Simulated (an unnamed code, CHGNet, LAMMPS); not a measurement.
How well does each level of theory give the longitudinal phonon frequency at L of fcc Au?

Reference value: 157 cm⁻¹ (measured, 298 K, no zero-point or thermal correction; as tabulated in Greeff and Graf (2004), arXiv:cond-mat/0311614).

Q: What do EAM u3, MEAM library.meam-Au, CHGNet 0.3.0, CHGNet-r²SCAN, LDA, PBE, PBEsol, r²SCAN give, and how far is each from the reference?

A: 
```json
[
 {"level (code)": "EAM u3 (LAMMPS)", "value (cm⁻¹)": "114", "cell (Å³/atom)": "16.98", "difference (%)": "-27"},
 {"level (code)": "MEAM library.meam-Au (LAMMPS)", "value (cm⁻¹)": "109", "cell (Å³/atom)": "16.85", "difference (%)": "-31"},
 {"level (code)": "CHGNet 0.3.0 (CHGNet)", "value (cm⁻¹)": "63", "cell (Å³/atom)": "18.15", "difference (%)": "-60"},
 {"level (code)": "CHGNet-r²SCAN (CHGNet)", "value (cm⁻¹)": "64", "cell (Å³/atom)": "17.69", "difference (%)": "-59"},
 {"level (code)": "LDA (unnamed code)", "value (cm⁻¹)": "159", "cell (Å³/atom)": "16.58", "difference (%)": "+1.3"},
 {"level (code)": "PBE (unnamed code)", "value (cm⁻¹)": "137", "cell (Å³/atom)": "17.98", "difference (%)": "-12.7"},
 {"level (code)": "PBEsol (unnamed code)", "value (cm⁻¹)": "153", "cell (Å³/atom)": "17.02", "difference (%)": "-2.5"},
 {"level (code)": "r²SCAN (unnamed code)", "value (cm⁻¹)": "142", "cell (Å³/atom)": "17.55", "difference (%)": "-9.6"}
]
```

Nearest, and too close to rank with a margin of 3.0 % (twice that across the reference) picked here for doubts on the reference and the settings, and for temperature and zero-point motion: LDA (+1.3 %), PBEsol (-2.5 %). Farthest off: CHGNet 0.3.0 (-60 %), CHGNet-r²SCAN (-59 %). Within 10 %: LDA, PBEsol, r²SCAN.

The reference has no zero-point or thermal correction, while the calculations are for a static lattice, so the differences are not the levels' errors alone.  Density-functional levels without +SOC have no spin–orbit coupling. Each level is taken at its own relaxed cell. Cutoffs differ between the levels. The unnamed code's density-functional and Hartree–Fock values are scalar-relativistic unless marked +SOC, with PAW data made under PBE.

Empirical potentials (EAM u3, MEAM library.meam-Au) are fitted to chosen data, which need not cover the solid at hand: agreement can be built in, and what lay outside the fit can be far off. Machine-learned potentials (CHGNet 0.3.0, CHGNet-r²SCAN) are trained on DFT data, which may include these solids.

Differences are worked out from the printed values.

The unnamed code is a first-principles code.
